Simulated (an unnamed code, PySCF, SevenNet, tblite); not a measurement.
**How well does each level of theory give the cohesive energy of zinc-blende AlSb?**

Reference value: 3.31 eV/atom (measured, zero-point energy (9/8 kB θD) added and atomic spin-orbit splittings removed, spin-orbit-averaged atoms; as tabulated in Paulus et al. (1996), arXiv:cond-mat/9605064).

```
level (code)                   value (eV/atom)  cell (Å³/atom)
-----------------------------  ---------------  --------------
GFN1-xTB (tblite)                         6.31           26.01
SevenNet-l3i5                             3.12           30.33
LDA (unnamed code)                              3.98           28.47
PBE (PySCF)                                ___           30.43
PBEsol (unnamed code)                            ___           29.18
RPBE (unnamed code)                             2.89           30.92
PBE-D3(BJ) (unnamed code)                       3.55           29.06
r²SCAN (unnamed code)                            ___           29.46
r²SCAN+rVV10 (unnamed code)                     3.51           29.19
B3LYP (VWN-RPA form) (unnamed code)             2.89           30.37
LC-ωPBE (unnamed code)                          3.27           28.18
Hartree–Fock (unnamed code)                      ___           30.44
```

Problem. Complete the blanks.

Solution. 
- PBE (PySCF), value (eV/atom): 3.10 ± 0.05
- PBEsol (unnamed code), value (eV/atom): 3.58
- r²SCAN (unnamed code), value (eV/atom): 3.34
- Hartree–Fock (unnamed code), value (eV/atom): 1.91

Errors against the reference: GFN1-xTB +3.00 eV/atom, SevenNet-l3i5 -0.19 eV/atom, LDA +0.67 eV/atom, PBE -0.21 eV/atom, PBEsol +0.27 eV/atom, RPBE -0.42 eV/atom, PBE-D3(BJ) +0.24 eV/atom, r²SCAN +0.03 eV/atom, r²SCAN+rVV10 +0.20 eV/atom, B3LYP (VWN-RPA form) -0.42 eV/atom, LC-ωPBE -0.04 eV/atom, Hartree–Fock -1.40 eV/atom.

Leaving aside GFN1-xTB (doubt noted below), SevenNet-l3i5 (doubt noted below): Once the reference is moved by up to 0.10 eV/atom (a margin picked here for doubts on the reference and the settings) and values within 0.03 eV/atom count as equal, the nearest can be r²SCAN (+0.03 eV/atom), LC-ωPBE (-0.04 eV/atom) or r²SCAN+rVV10 (+0.20 eV/atom). Farthest off among them: Hartree–Fock (-1.40 eV/atom).

Free atoms are spin-polarised, in the lowest state found; at levels without +SOC their spin–orbit coupling is left out.  A ± on a computed value is a rough bar: the spread of its extrapolation, a floor set from checks against published values, or a statistical error. Density-functional levels without +SOC have no spin–orbit coupling, which shifts binding energies of heavy elements. GFN1-xTB: the free atoms are run in the same model without spin. GFN1-xTB: the method was fitted mainly to molecules. GFN1-xTB: the run uses a supercell at the zone centre in place of a k mesh. SevenNet-l3i5: free atoms can lie outside what these potentials were trained on. Each level is taken at its own relaxed cell. Cutoffs and k meshes differ between the levels. The unnamed code's density-functional and Hartree–Fock values are scalar-relativistic unless marked +SOC, with PAW data made under PBE.

Machine-learned potentials (SevenNet-l3i5) are trained on DFT data: a solid inside that data is no test of them.

Differences are worked out from the printed values.
